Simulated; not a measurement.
Rock-salt RbCl was calculated with r²SCAN+rVV10 (plane waves, PAW).

Numerical settings: plane-wave cutoff 560 eV, 10×10×10 k mesh, Fermi–Dirac smearing 0.01 eV, scalar-relativistic PAW data made under PBE.

Response to compression and expansion:

```
V (Å³/atom)  P (GPa)  direct gap at Γ (eV)
-----------  -------  --------------------
32.976          1.34                 5.744
33.678          0.84                 5.670
34.380          0.39                 5.599
35.081          0.00                 5.531
35.783         -0.35                 5.466
36.484         -0.66                 5.404
37.186         -0.93                 5.345
```

A straight line through the gaps at Γ against ln V gives a volume deformation potential dE_g(Γ)/d ln V of -3.3 eV: the gap at Γ widens under compression.

Measured, for comparison: band gap 8.5 eV (temperature not stated, not corrected to a static lattice, our sources range from 8.29 to 8.50; as tabulated in Aguado et al. (1998), arXiv:cond-mat/9809176).

Spin–orbit coupling is not included.
